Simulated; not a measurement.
# The sulfur atom (triplet): density functionals in def2-TZVPP

What do functionals of several rungs give for the sulfur atom (triplet)?

Program: an electronic-structure code, Gaussian basis. Level of theory: def2-TZVPP, all electrons in the functionals, frozen cores in the correlation of double hybrids and RPA. These are calculated values, not measurements.

Plan: SPW92, PBE, BLYP, revPBE, r2SCAN, B97M-V, PBE0, B3LYP, r2SCANh, r2SCAN0, BHLYP, CAM-B3LYP, wB97X-V, wB97M-V, HSE06, B2PLYP, PBE-QIDH, RPA-PBE.

### 1 The atom

A free atom, in its lowest state of this spin that the program finds.

1 atom, charge 0, spin multiplicity 3.

No dispersion term is added; B97M-V, wB97X-V, wB97M-V hold VV10 nonlocal correlation. B3LYP takes the VWN-RPA correlation. HSE06 is the plane-wave form.

### 2 SPW92 (unrestricted)

in.yaml reads:

```yaml
crystal:
  periodic: [false, false, false]
  atoms:
    - {symbol: S, position_ang: [0.000000, 0.000000, 0.000000]}
basis:
  gaussian: {orbitals: def2-TZVPP}
magnetization: {spin_polarized: true, initial_magnetization: 2}
hamiltonian: {xc: {name: SPW92}}
```

Command:

```bash
dft run in.yaml --threads 1 --pin off --events-out ev --progress --plain --max-ram 2393MiB
```

Standard output:

```text
Functional definition: SPW92
  name "SPW92"
  cite "Dirac, Proc. Camb. Phil. Soc. 26, 376 (1930) doi:10.1017/S0305004100016108"
  cite "Slater, Phys. Rev. 81, 385 (1951) doi:10.1103/PhysRev.81.385"
  cite "Perdew & Wang, Phys. Rev. B 45, 13244 (1992) doi:10.1103/PhysRevB.45.13244"
  exchange = slater_x
  correlation = pw_c
284 factors; their error is unknown
mean field evaluation 1: about -10795.1708 eV, gradient 5.1e0 eV
mean field evaluation 2: about -10795.0529 eV, gradient 7.3e0 eV
mean field evaluation 4: about -10795.2815 eV, gradient 2.7e0 eV
mean field evaluation 8: about -10795.3221 eV, gradient 1.9e-1 eV
mean field evaluation 16: about -10795.3193 eV, gradient 4.3e-5 eV
mean field evaluation 32: about -10795.1194 eV, gradient 6.1e0 eV
mean field -10795.31932982 eV, -396.7206680406 hartree, gradient 3.1e-5 eV, S^2 2.002002; 3 other end points of the search recorded, 0 dependent functions left out
reference -10795.31934720 eV, -396.7206686792 hartree; 9, 7 occupied and 33, 35 virtual orbitals, 284 factors
Total energy: -10795.31934720 eV, -396.7206686792 hartree
```

It took 0.42 s on 1 thread of Arm Neoverse V2, shared host.

From the report: ⟨S²⟩ of the determinant 2.002 (pure triplet: 2.00).

### 3 PBE (unrestricted)

Changes to in.yaml since step 2:

```diff
@@ -7,2 +7,3 @@
 magnetization: {spin_polarized: true, initial_magnetization: 2}
-hamiltonian: {xc: {name: SPW92}}
+hamiltonian: {xc: {name: PBE}}
+output: {orbitals: {seedname: orbitals}}
```

Launched as before.

Standard output:

```text
Functional definition: PBE
  name "PBE"
  cite "Perdew, Burke & Ernzerhof, Phys. Rev. Lett. 77, 3865 (1996) doi:10.1103/PhysRevLett.77.3865"
  parent pbe
  parameter kappa = 0.804
  parameter beta = 0.06672455060314922
  exchange = pbe_x(kappa = kappa, mu = beta*pi^2/3)
  correlation = pbe_c(beta = beta)
284 factors; their error is unknown
mean field evaluation 1: about -10828.2868 eV, gradient 5.4e0 eV
mean field evaluation 2: about -10828.4045 eV, gradient 3.6e0 eV
mean field evaluation 4: about -10828.4578 eV, gradient 9.0e-2 eV
mean field evaluation 8: about -10828.4546 eV, gradient 8.2e-4 eV
mean field evaluation 16: about -10828.4546 eV, gradient 2.6e-2 eV
mean field evaluation 32: about -10828.4546 eV, gradient 1.8e-2 eV
mean field -10828.45462159 eV, -397.9383675534 hartree, gradient 6.0e-5 eV, S^2 2.003660; 3 other end points of the search recorded, 0 dependent functions left out
reference -10828.45464231 eV, -397.9383683147 hartree; 9, 7 occupied and 33, 35 virtual orbitals, 284 factors
Total energy: -10828.45464231 eV, -397.9383683147 hartree
```

Wall time 0.81 s (1 thread of Arm Neoverse V2, shared host).

From the report: ⟨S²⟩ of the determinant 2.004 (pure triplet: 2.00).

### 4 BLYP (unrestricted)

Changes to in.yaml since step 3:

```diff
@@ -7,3 +7,2 @@
 magnetization: {spin_polarized: true, initial_magnetization: 2}
-hamiltonian: {xc: {name: PBE}}
-output: {orbitals: {seedname: orbitals}}
+hamiltonian: {xc: {name: BLYP}}
```

The command is unchanged.

Standard output:

```text
Functional definition: BLYP
  name "BLYP"
  cite "Becke, Phys. Rev. A 38, 3098 (1988) doi:10.1103/PhysRevA.38.3098"
  cite "Lee, Yang & Parr, Phys. Rev. B 37, 785 (1988) doi:10.1103/PhysRevB.37.785"
  parameter beta = 0.0042
  parameter a = 0.04918
  parameter b = 0.132
  parameter c = 0.2533
  parameter d = 0.349
  exchange = b88_x(beta = beta)
  correlation = lyp_c(a = a, b = b, c = c, d = d)
284 factors; their error is unknown
mean field evaluation 1: about -10833.1201 eV, gradient 5.6e0 eV
mean field evaluation 2: about -10833.2206 eV, gradient 4.3e0 eV
mean field evaluation 4: about -10833.2962 eV, gradient 9.1e-2 eV
mean field evaluation 8: about -10833.2932 eV, gradient 5.9e-4 eV
mean field evaluation 16: about -10833.2932 eV, gradient 2.4e-2 eV
mean field evaluation 32: about -10833.2932 eV, gradient 5.4e-5 eV
mean field -10833.29318453 eV, -398.1161814615 hartree, gradient 5.4e-5 eV, S^2 2.002971; 7 other end points of the search recorded, 0 dependent functions left out
reference -10833.29337011 eV, -398.1161882816 hartree; 9, 7 occupied and 33, 35 virtual orbitals, 284 factors
Total energy: -10833.29337011 eV, -398.1161882816 hartree
```

It took 1.2 s on 1 thread of Arm Neoverse V2, shared host.

From the report: ⟨S²⟩ of the determinant 2.003 (pure triplet: 2.00).

### 5 revPBE (unrestricted)

Changes to in.yaml since step 4:

```diff
@@ -7,2 +7,2 @@
 magnetization: {spin_polarized: true, initial_magnetization: 2}
-hamiltonian: {xc: {name: BLYP}}
+hamiltonian: {xc: {name: revPBE}}
```

Launched as before.

Standard output:

```text
Functional definition: revPBE
  name "revPBE"
  cite "Zhang & Yang, Phys. Rev. Lett. 80, 890 (1998) doi:10.1103/PhysRevLett.80.890"
  cite "Perdew, Burke & Ernzerhof, Phys. Rev. Lett. 77, 3865 (1996) doi:10.1103/PhysRevLett.77.3865"
  parameter kappa = 1.245
  parameter beta = 0.06672455060314922
  exchange = pbe_x(kappa = kappa, mu = beta*pi^2/3)
  correlation = pbe_c(beta = beta)
284 factors; their error is unknown
mean field evaluation 1: about -10831.0983 eV, gradient 5.4e0 eV
mean field evaluation 2: about -10831.2194 eV, gradient 3.4e0 eV
mean field evaluation 4: about -10831.2668 eV, gradient 9.0e-2 eV
mean field evaluation 8: about -10831.2636 eV, gradient 9.8e-4 eV
mean field evaluation 16: about -10831.2643 eV, gradient 3.6e-4 eV
mean field evaluation 32: about -10831.2636 eV, gradient 1.3e-5 eV
mean field -10831.26361882 eV, -398.0415962974 hartree, gradient 3.3e-6 eV, S^2 2.004119; 3 other end points of the search recorded, 0 dependent functions left out
reference -10831.26364482 eV, -398.0415972528 hartree; 9, 7 occupied and 33, 35 virtual orbitals, 284 factors
Total energy: -10831.26364482 eV, -398.0415972528 hartree
```

It took 0.78 s on 1 thread of Arm Neoverse V2, shared host.

From the report: ⟨S²⟩ of the determinant 2.004 (pure triplet: 2.00).

### 6 r2SCAN (unrestricted)

Changes to in.yaml since step 5:

```diff
@@ -7,2 +7,2 @@
 magnetization: {spin_polarized: true, initial_magnetization: 2}
-hamiltonian: {xc: {name: revPBE}}
+hamiltonian: {xc: {name: r2SCAN}}
```

Same command.

Standard output:

```text
Functional definition: r2SCAN
  name "r2SCAN"
  cite "Furness, Kaplan, Ning, Perdew & Sun, J. Phys. Chem. Lett. 11, 8208 (2020) doi:10.1021/acs.jpclett.0c02405"
  cite "Furness, Kaplan, Ning, Perdew & Sun, J. Phys. Chem. Lett. 11, 9248 (2020) doi:10.1021/acs.jpclett.0c03077"
  parent r2scan
  parameter k0 = 0.174
  parameter k1 = 0.065
  parameter a1 = 4.9479
  exchange = r2scan_x(k0 = k0, k1 = k1, a1 = a1)
  correlation = r2scan_c
284 factors; their error is unknown
mean field evaluation 1: about -10832.2507 eV, gradient 5.3e0 eV
mean field evaluation 2: about -10832.3917 eV, gradient 2.4e0 eV
mean field evaluation 4: about -10832.4147 eV, gradient 9.0e-2 eV
mean field evaluation 8: about -10832.4095 eV, gradient 6.7e-4 eV
mean field evaluation 16: about -10832.4100 eV, gradient 7.6e-4 eV
mean field evaluation 32: about -10832.4110 eV, gradient 7.7e-4 eV
mean field -10832.40953575 eV, -398.0837079680 hartree, gradient 7.1e-6 eV, S^2 2.006898; 3 other end points of the search recorded, 0 dependent functions left out
reference -10832.40954253 eV, -398.0837082171 hartree; 9, 7 occupied and 33, 35 virtual orbitals, 284 factors
Total energy: -10832.40954253 eV, -398.0837082171 hartree
```

Run time: 2 s. Hardware: 1 thread of Arm Neoverse V2, shared host.

From the report: ⟨S²⟩ of the determinant 2.007 (pure triplet: 2.00).

### 7 B97M-V (unrestricted)

Changes to in.yaml since step 6:

```diff
@@ -7,2 +7,2 @@
 magnetization: {spin_polarized: true, initial_magnetization: 2}
-hamiltonian: {xc: {name: r2SCAN}}
+hamiltonian: {xc: {name: B97M-V}}
```

Same command.

Standard output, shortened:

```text
Functional definition: B97M-V
  name "B97M-V"
  cite "Mardirossian & Head-Gordon, J. Chem. Phys. 142, 074111 (2015) doi:10.1063/1.4907719"
  cite "Becke, J. Chem. Phys. 107, 8554 (1997) doi:10.1063/1.475007"
  cite "Vydrov & Van Voorhis, J. Chem. Phys. 133, 244103 (2010) doi:10.1063/1.3521275"
  # Of w^i u^j: cxij and so on, Table III.
[...]
  gx(w, u) = cx00 + cx01*u + cx02*u^2 + (cx10 + cx11*u)*w
  gss(w, u) = css00 + css02*u^2 + css10*w + (css32*w^3 + css42*w^4)*u^2
  gos(w, u) = cos00 + cos01*u + cos03*u^3 + cos10*w + cos32*w^3*u^2
[...]
      + integral(e_c_pw_mod_opposite_spin*gos(b97_w_opposite, b97_u_opposite)) + vv10(b, c)
284 factors; their error is unknown
[...]
mean field -10830.29123801 eV, -398.0058619617 hartree, gradient 6.6e-6 eV, S^2 2.005230; 4 other end points of the search recorded, 0 dependent functions left out
reference -10830.29126842 eV, -398.0058630795 hartree; 9, 7 occupied and 33, 35 virtual orbitals, 284 factors
Total energy: -10830.29126842 eV, -398.0058630795 hartree
```

It took 2.6 s on 1 thread of Arm Neoverse V2, shared host.

From the report: ⟨S²⟩ of the determinant 2.005 (pure triplet: 2.00).

### 8 PBE0 (unrestricted)

Changes to in.yaml since step 7:

```diff
@@ -7,2 +7,3 @@
 magnetization: {spin_polarized: true, initial_magnetization: 2}
-hamiltonian: {xc: {name: B97M-V}}
+hamiltonian: {xc: {name: PBE0}}
+output: {orbitals: {seedname: orbitals}}
```

The command is unchanged.

Standard output:

```text
Functional definition: PBE0
  name "PBE0"
  cite "Adamo & Barone, J. Chem. Phys. 110, 6158 (1999) doi:10.1063/1.478522"
  cite "Perdew, Burke & Ernzerhof, Phys. Rev. Lett. 77, 3865 (1996) doi:10.1103/PhysRevLett.77.3865"
  parent pbe
  parameter a = 0.25
  parameter kappa = 0.804
  parameter beta = 0.06672455060314922
  exchange = (1 - a)*pbe_x(kappa = kappa, mu = beta*pi^2/3) + a*exact_x
  correlation = pbe_c(beta = beta)
315 factors; their error is unknown
mean field evaluation 1: about -10829.2810 eV, gradient 4.7e0 eV
mean field evaluation 2: about -10829.3951 eV, gradient 1.6e0 eV
mean field evaluation 4: about -10829.4065 eV, gradient 7.1e-2 eV
mean field evaluation 8: about -10829.4173 eV, gradient 1.6e-3 eV
mean field -10829.41725125 eV, -397.9737435409 hartree, gradient 1.4e-5 eV, S^2 2.004842; 0 other end points of the search recorded, 0 dependent functions left out
reference -10829.41726700 eV, -397.9737441196 hartree; 9, 7 occupied and 33, 35 virtual orbitals, 315 factors
Total energy: -10829.41726700 eV, -397.9737441196 hartree
```

It took 0.33 s on 1 thread of Arm Neoverse V2, shared host.

From the report: ⟨S²⟩ of the determinant 2.005 (pure triplet: 2.00).

### 9 B3LYP (unrestricted)

Changes to in.yaml since step 8:

```diff
@@ -7,3 +7,2 @@
 magnetization: {spin_polarized: true, initial_magnetization: 2}
-hamiltonian: {xc: {name: PBE0}}
-output: {orbitals: {seedname: orbitals}}
+hamiltonian: {xc: {name: B3LYP}}
```

Same command.

Standard output:

```text
Functional definition: B3LYP
  name "B3LYP"
  cite "Stephens, Devlin, Chabalowski & Frisch, J. Phys. Chem. 98, 11623 (1994) doi:10.1021/j100096a001"
  cite "Becke, Phys. Rev. A 38, 3098 (1988) doi:10.1103/PhysRevA.38.3098"
  cite "Lee, Yang & Parr, Phys. Rev. B 37, 785 (1988) doi:10.1103/PhysRevB.37.785"
  cite "Vosko, Wilk & Nusair, Can. J. Phys. 58, 1200 (1980) doi:10.1139/p80-159"
  parameter a0 = 0.2
  parameter ax = 0.72
  parameter ac = 0.81
  exchange = (1 - a0 - ax)*slater_x + ax*b88_x + a0*exact_x
  correlation = (1 - ac)*vwn_rpa_c + ac*lyp_c
296 factors; their error is unknown
mean field evaluation 1: about -10833.6048 eV, gradient 4.8e0 eV
mean field evaluation 2: about -10833.7070 eV, gradient 2.3e0 eV
mean field evaluation 4: about -10833.7264 eV, gradient 7.1e-2 eV
mean field evaluation 8: about -10833.7344 eV, gradient 1.4e-3 eV
mean field -10833.73435790 eV, -398.1323942839 hartree, gradient 6.9e-6 eV, S^2 2.003657; 0 other end points of the search recorded, 0 dependent functions left out
reference -10833.73449657 eV, -398.1323993801 hartree; 9, 7 occupied and 33, 35 virtual orbitals, 296 factors
Total energy: -10833.73449657 eV, -398.1323993801 hartree
```

It took 0.33 s on 1 thread of Arm Neoverse V2, shared host.

From the report: ⟨S²⟩ of the determinant 2.004 (pure triplet: 2.00).

### 10 r2SCANh (unrestricted)

Changes to in.yaml since step 9:

```diff
@@ -7,2 +7,2 @@
 magnetization: {spin_polarized: true, initial_magnetization: 2}
-hamiltonian: {xc: {name: B3LYP}}
+hamiltonian: {xc: {name: r2SCANh}}
```

Launched as before.

Standard output, shortened:

```text
Functional definition: r2SCANh
  name "r2SCANh"
  cite "Bursch, Neugebauer, Ehlert & Grimme, J. Chem. Phys. 156, 134105 (2022) doi:10.1063/5.0086040"
  cite "Furness, Kaplan, Ning, Perdew & Sun, J. Phys. Chem. Lett. 11, 8208 (2020) doi:10.1021/acs.jpclett.0c02405"
  cite "Furness, Kaplan, Ning, Perdew & Sun, J. Phys. Chem. Lett. 11, 9248 (2020) doi:10.1021/acs.jpclett.0c03077"
  parent r2scan
[...]
284 factors; their error is unknown
[...]
mean field -10832.40564777 eV, -398.0835650873 hartree, gradient 1.2e-5 eV, S^2 2.007081; 0 other end points of the search recorded, 0 dependent functions left out
reference -10832.40565396 eV, -398.0835653149 hartree; 9, 7 occupied and 33, 35 virtual orbitals, 284 factors
Total energy: -10832.40565396 eV, -398.0835653149 hartree
```

Wall time 0.9 s (1 thread of Arm Neoverse V2, shared host).

From the report: ⟨S²⟩ of the determinant 2.007 (pure triplet: 2.00).

(Continued in part 2 of 2.)
